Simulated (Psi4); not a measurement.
**H2S (SMILES S): a chain of runs**

Wanted: a structure relaxation (r2SCAN/pcseg-1), then the harmonic vibrations, then the energy (MP2/def2-TZVPP) of H2S. 

The results are computed with Psi4 1.11.

**Experimental background.**

NIST CCCBDB quotes, for the gas: dipole moment 0.97 D.

The runs below are set against these values where they give the same quantity.

### Step 1. Starting point

H2S: 3 atoms, total charge 0, spin state singlet. As SMILES, `S`. All atoms were displaced at random from a relaxed shape. The run starts from this shape.

Bond lengths: S1–H2 1.402 Å, S1–H3 1.333 Å. Angles: H2–S1–H3 93.0°.

### Step 2. A structure relaxation at r2SCAN/pcseg-1 (density fitting) (run 1)

File h2s.py:

```python
import psi4

psi4.set_memory(1600000000)
psi4.set_num_threads(1)
psi4.core.set_output_file('h2s.out', False)

m = psi4.geometry("""
S
H 1 1.402212
H 1 1.333119 2 92.99918
symmetry c1
""")

psi4.set_options({
    'basis': 'pcseg-1',
    'reference': 'rks',
    'geom_maxiter': 60,
})

energy_value = psi4.optimize('R2SCAN')
print(f'total energy {energy_value:.8f} hartree = {energy_value * 27.211386:.5f} eV')
print(m.to_string(dtype='xyz', units='Angstrom'))
```

Run with:

```
$ python h2s.py
```

h2s.out:

```text
[...]
  Running in c1 symmetry.
[...]
  Nuclear repulsion =   12.655975589791503
[...]
  Multiplicity = 1
[...]
  Nalpha       = 9
  Nbeta        = 9
[...]
    Number of basis functions: 28
[...]
   @DF-RKS iter   1:  -399.29283518442253   -1.26719e-01   9.01434e-03 DIIS/ADIIS
[...]
   @DF-RKS iter   5:  -399.33998660095386   -5.51381e-12   6.62339e-09 DIIS
[...]
    Orbital Energies [Eh]
    ---------------------
    Doubly Occupied:
       1A    -88.534084     2A     -7.855924     3A     -5.807484
       4A     -5.804087     5A     -5.796393     6A     -0.708294
       7A     -0.423948     8A     -0.342792     9A     -0.240073
[...]
  @DF-RKS Final Energy:  -399.33998660095386
   => Energetics <=
    Nuclear Repulsion Energy =             12.8074165695035163
    One-Electron Energy =                -576.5484870397563100
    Two-Electron Energy =                 190.7592042672472985
    DFT Exchange-Correlation Energy =     -26.3581203979483902
    Empirical Dispersion Energy =           0.0000000000000000
    VV10 Nonlocal Energy =                  0.0000000000000000
    Total Energy =                       -399.3399866009538641
[...]
 Multipole Moments:
 ------------------------------------------------------------------------------------
     Multipole            Electronic (a.u.)      Nuclear  (a.u.)        Total (a.u.)
 ------------------------------------------------------------------------------------
 L = 1.  Multiply by 2.5417464519 to convert [e a0] to [Debye]
 Dipole X            :          0.7677774           -1.1889865           -0.4212091
 Dipole Y            :          0.7340553           -1.1368144           -0.4027590
 Dipole Z            :         -0.0000000            0.0000000           -0.0000000
 Magnitude           :                                                    0.5827795
[...]
  -Total Gradient:
     Atom            X                  Y                   Z
    ------   -----------------  -----------------  -----------------
       1        0.000181298910     0.000127472367     0.000000000000
       2        0.000183659234     0.000231650703     0.000000000000
       3        0.000193869297     0.000175160246     0.000000000000
[...]
    Final optimized geometry and variables:
    Molecular point group: c1
    Full point group: Cs
    Geometry (in Angstrom), charge = 0, multiplicity = 1:
    S
    H             1    1.350717
    H             1    1.350804      2   92.566201
[...]
```

On the terminal:

```text
Some dependencies such as QCElemental have not yet finished migration to pydantic v2. If issues are encountered please downgrade pydantic or upgrade QCElemental as appropriate
	Energy ratio indicates iffy step.
	Intrafrag trust radius decreased to   0.25.
Optimizer: Optimization complete!
total energy -399.33998660 hartree = -10866.59452 eV
3
0 1 H2S
S                     0.040014709511     0.038258885213     0.000000000000
H                     0.040014709511    -1.312457773869     0.000000000000
H                    -1.309434598459     0.098739358497     0.000000000000
```

Run time: 6.9 s. Hardware: 1 thread of Intel Xeon 6975P-C (Granite Rapids), shared host; peak memory 0.36 GiB.

Step by step:

```csv
step,energy from the first frame kept (eV),largest force (eV/Å)
0,0.0000,1.3279
1,-0.0367,0.1371
2,-0.0370,0.0291
3,-0.0370,0.0152
```

After the run. Bond lengths: S1–H2 1.351 Å, S1–H3 1.351 Å. Angles: H2–S1–H3 92.6°.

### Step 3. The harmonic vibrations at r2SCAN/pcseg-1 (density fitting) (run 2)

File h2s.py:

```python
import psi4

psi4.set_memory('1600 MB')
psi4.set_num_threads(1)
psi4.core.set_output_file('psi4.out', False)

mol = psi4.geometry("""
0 1
S      0.472463    -0.351989     0.238930
H      0.135873     0.951751     0.132139
H     -0.623601    -0.753314    -0.440961
units angstrom
""")

psi4.set_options(dict(basis='pcseg-1', t=600.0, rotational_symmetry_number=2))

e, wfn = psi4.frequencies('r2scan', molecule=mol, return_wfn=True)
print(f'total energy {e:.8f} hartree = {e * 27.211386:.5f} eV')
print('wavenumbers / cm^-1:', wfn.frequencies().np.round(1))
```

Run with:

```
$ python h2s.py
```

psi4.out:

```text
[...]
  Running in cs symmetry.
[...]
  Nuclear repulsion =   12.807419760192536
[...]
  Multiplicity = 1
[...]
  Nalpha       = 9
  Nbeta        = 9
[...]
    Number of basis functions: 28
[...]
   @DF-RKS iter   1:  -399.29446454822329   -1.16720e-01   1.13921e-02 ADIIS/DIIS
[...]
  Running in c1 symmetry.
[...]
   @DF-RKS iter   9:  -399.33998660052356   -5.68434e-14   2.63399e-09 DIIS
[...]
  @DF-RKS Final Energy:  -399.33998660052356
   => Energetics <=
    Nuclear Repulsion Energy =             12.8074073344048074
    One-Electron Energy =                -576.5484704337989115
    Two-Electron Energy =                 190.7591963913980067
    DFT Exchange-Correlation Energy =     -26.3581198925274727
    Empirical Dispersion Energy =           0.0000000000000000
    VV10 Nonlocal Energy =                  0.0000000000000000
    Total Energy =                       -399.3399866005235594
[...]
 Multipole Moments:
 ------------------------------------------------------------------------------------
     Multipole            Electronic (a.u.)      Nuclear  (a.u.)        Total (a.u.)
 ------------------------------------------------------------------------------------
 L = 1.  Multiply by 2.5417464519 to convert [e a0] to [Debye]
 Dipole X            :          0.9293759           -1.4392523           -0.5098764
 Dipole Y            :         -0.5143718            0.7966087            0.2822369
 Dipole Z            :         -0.0000000           -0.0000000           -0.0000000
 Magnitude           :                                                    0.5827792
[...]
  -Total Gradient:
     Atom            X                  Y                   Z
    ------   -----------------  -----------------  -----------------
       1        0.000208098025    -0.000077464481    -0.000000062991
       2        0.000236603588    -0.000176613403     0.000000076253
       3        0.000231751421    -0.000120311594    -0.000000013295
[...]
  ==> Harmonic Vibrational Analysis <==
[...]
  Freq [cm^-1]                1201.0829           2717.6457           2742.9107
[...]
  IR activ [km/mol]             0.7434              0.7592              0.6873
[...]
  Total E_0, Enthalpy at 0 [K]                                                         -399.32481027 [Eh]
[...]
  Total H, Enthalpy at  600.00 [K]                                                     -399.31684876 [Eh]
[...]
  Total G, Gibbs energy at  600.00 [K]                                                 -399.36962026 [Eh]
[...]
```

On the terminal:

```text
total energy -399.33998660 hartree = -10866.59452 eV
wavenumbers / cm^-1: [1201.1 2717.6 2742.9]
```

Wall time 20 s (1 thread of Intel Xeon 6975P-C (Granite Rapids), shared host); peak memory 0.36 GiB.

### Step 4. A single-point energy at MP2/def2-TZVPP (density fitting, density fitting for correlation) (run 3)

File job.inp:

```
memory 1600 MB

molecule geom {
  S      0.472463    -0.351989     0.238930
  H      0.135873     0.951751     0.132139
  H     -0.623601    -0.753314    -0.440961
}

set {
  basis def2-TZVPP
  num_frozen_docc 5
}

result, w = energy('mp2', return_wfn=True)
```

Run with:

```
$ psi4 -i job.inp -o job.out -n 1
```

job.out:

```text
[...]
  Running in cs symmetry.
[...]
  Nuclear repulsion =   12.807419760192536
[...]
  Multiplicity = 1
[...]
  Nalpha       = 9
  Nbeta        = 9
[...]
    Number of basis functions: 70
[...]
   @DF-RHF iter   1:  -398.67196375073831   -2.60668e-01   4.82583e-03 ADIIS/DIIS
[...]
   @DF-RHF iter  10:  -398.70728386784845   -1.53477e-12   6.21998e-09 DIIS
[...]
    Orbital Energies [Eh]
    ---------------------
    Doubly Occupied:
       1Ap   -91.962396     2Ap    -8.966916     3Ap    -6.648316
       4Ap    -6.647665     1App   -6.646661     5Ap    -0.976150
       6Ap    -0.585505     7Ap    -0.498788     2App   -0.383659
[...]
  @DF-RHF Final Energy:  -398.70728386784845
   => Energetics <=
    Nuclear Repulsion Energy =             12.8074197601925359
    One-Electron Energy =                -576.3972974711061852
    Two-Electron Energy =                 164.8825938430651945
    Total Energy =                       -398.7072838678485027
[...]
 Multipole Moments:
 ------------------------------------------------------------------------------------
     Multipole            Electronic (a.u.)      Nuclear  (a.u.)        Total (a.u.)
 ------------------------------------------------------------------------------------
 L = 1.  Multiply by 2.5417464519 to convert [e a0] to [Debye]
 Dipole X            :          1.0475382           -1.4392523           -0.3917141
 Dipole Y            :         -0.5797764            0.7966087            0.2168324
 Dipole Z            :          0.0000000            0.0000000            0.0000000
 Magnitude           :                                                    0.4477234
[...]
```

Wall time 1.2 s (1 thread of Intel Xeon 6975P-C (Granite Rapids), shared host); peak memory 0.2 GiB.

### Step 5. Outcome

| quantity | value |
| --- | --- |
| run 1, r2SCAN/pcseg-1: total energy at the end | -399.33999 Eh |
| run 1, r2SCAN/pcseg-1: dipole moment | 1.48 D |
| run 1, r2SCAN/pcseg-1: HOMO energy | -6.53 eV |
| run 1, r2SCAN/pcseg-1: LUMO energy | -0.07 eV |
| run 1, r2SCAN/pcseg-1: HOMO–LUMO gap | 6.46 eV |
| run 2, r2SCAN/pcseg-1: lowest harmonic wavenumber | 1201 cm⁻¹ |
| run 2, r2SCAN/pcseg-1: highest harmonic wavenumber | 2743 cm⁻¹ |
| run 2, r2SCAN/pcseg-1: zero-point energy | 39.8 kJ/mol |
| run 2, r2SCAN/pcseg-1: ideal-gas entropy at 600 K (symmetry number 2 as used) | 55.2 cal/(mol K) |
| run 3, MP2/def2-TZVPP: total energy | -398.89842 Eh |
| run 3, MP2/def2-TZVPP: HOMO energy (Hartree–Fock orbitals) | -10.44 eV |
| run 3, MP2/def2-TZVPP: LUMO energy (Hartree–Fock orbitals) | 3.52 eV |
| run 3, MP2/def2-TZVPP: HOMO–LUMO gap (Hartree–Fock orbitals) | 13.96 eV |
| run 3, MP2/def2-TZVPP: correlation energy (5 core orbitals frozen) | -191.1 mEh |

**Reading.** The optimisation (run 1, r2SCAN/pcseg-1) took 4 steps and changed the energy by -0.037 eV. All 3 modes (run 2, r2SCAN/pcseg-1) are real, so the shape is a minimum at this level. At r2SCAN/pcseg-1: Experiment gives 0.97 D for the dipole moment (NIST CCCBDB), so the computed value is 0.51 D (53 %) too high.
